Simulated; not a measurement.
## Formation enthalpy of some intermetallic compounds

Method: rVV10 (plane waves, PAW; the unnamed code). References are measured values at room or unstated temperature, uncorrected unless marked, so that the deviations hold thermal and zero-point effects besides the level's error.

Values in eV/atom.

```csv
solid,reference,rVV10,deviation (eV/atom)
CsCl-type NiAl,-0.640,-0.648,-0.008
antifluorite Mg2Ge,-0.398,-0.250,+0.148
"CsCl-type AuZn (cubic form, which distorts at low temperature)",-0.235,-0.186,+0.049
CsCl-type CuZn,-0.124,-0.083,+0.041
L1₂ (Cu3Au-type) Al3Sc,-0.451,-0.451,0.000
L1₂ (Cu3Au-type) Cu3Au,-0.074,-0.022,+0.052
L1₀ (CuAu-type) CuAu,-0.093,-0.031,+0.062
CsCl-type TiCo,-0.428,-0.395,+0.033
L1₂ (Cu3Au-type) Ni3Al,-0.420,-0.425,-0.005
CsCl-type FeAl,-0.260,-0.326,-0.066
L1₀ (CuAu-type) TiAl,-0.38,-0.404,-0.024
CsCl-type CoAl,-0.537,-0.605,-0.068
L1₀ (CuAu-type) FePt,-0.238,-0.178,+0.060
CsCl-type RuAl,-0.644,-0.634,+0.010
```

Over these 14 solids the mean deviation is +0.020 eV/atom, the mean absolute deviation 0.045 eV/atom (median 0.045 eV/atom), and the worst case antifluorite Mg2Ge at +0.148 eV/atom; the value is above the reference in 8 of 14 cases.

Spin–orbit coupling is left out, also for the solids with elements from indium on (CsCl-type AuZn, L1₂ (Cu3Au-type) Cu3Au, L1₀ (CuAu-type) CuAu, L1₀ (CuAu-type) FePt); its size isn't shown.

Formation is from the elements' reference phases, gases as molecules.

Differences are worked out from the printed values.

The solid named is at each level's own relaxed cell; a reference phase can be a single point on another level's cell. Caveats: symmetry holds this phase in the static calculation, where it need not be a minimum (CsCl-type AuZn). The unnamed code's density-functional and Hartree–Fock values are scalar-relativistic unless marked +SOC, with PAW data made under PBE.

Density-functional runs with spin start from parallel moments for L1₂ (Cu3Au-type) Ni3Al, parallel moments for L1₀ (CuAu-type) FePt. CsCl-type FeAl is taken without moments, though semilocal functionals tend to give it a ferromagnetic state of lower energy.

Not in this set, of the intermetallic compounds with a reference value in our tables and a result at some level: 117 for no value at rVV10 (not run, a failed fit, an unstable or unbound cell, or a value held back for tests); 29 for a reference of another kind, counted apart; 1 for a run that ended without the magnetic order (rVV10). These can be a level's best or worst cases. At least 19 more with a reference value are held back for tests. Solids without a released value at any level aren't counted. Sums of energies from LAMMPS, tight-binding programs and other DFT programs aren't taken. Layered and molecular crystals are counted apart.

References as tabulated in Wang et al. (2021), doi:10.1038/s41598-021-94550-5; Nepal et al. (2020), arXiv:2007.11150; Nepal et al. (2019), arXiv:1905.09348; Zope and Mishin (2003), arXiv:cond-mat/0306298.
